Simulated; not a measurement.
According to r²SCAN in a plane-wave PAW code, MgSe in the rock salt structure (Fm-3m) relaxes to a = 5.472 Å. Se has 6 nearest neighbours from 2.74 Å (octahedral); Mg has 6 nearest neighbours from 2.74 Å (octahedral). Against the elements it lies at -1.46 eV/atom, with no fitted shifts.

The Kohn–Sham gap is 2.48 eV (indirect). The valence maximum lies at Γ and the conduction minimum at X (3 equivalent valleys). The screened hybrid HSE06 puts the gap at 2.66 eV. Gap from r²SCAN with spin–orbit coupling: 2.34 eV. Electrons at the band edge weigh 0.25, 0.25, 0.48 mₑ (principal values).

The bulk modulus is 66.2 GPa. Bader charges are Se -1.69, Mg +1.69 e.

Measured, for comparison: a (Å) 5.460 [room temperature; as given in M J Lucero, T M Henderson, G E Scuseria, Journal of Physics Condensed Matter (2012), arXiv:1111.4515] against 5.472; ΔH_f (eV/atom) -1.52 [room temperature; 298 K; as given in Yubo Zhang, Daniil A. Kitchaev, Julia Yang et al., npj Computational Materials (2018), doi:10.1038/s41524-018-0065-z] against -1.46. The calculation is for a static lattice.

The r²SCAN relaxation kept the symmetry of its start. The references are the lowest solids computed at this level, not always the standard phases. Spin–orbit coupling is left out wherever it is not named.

Potentials: the later of the program's two PAW sets.
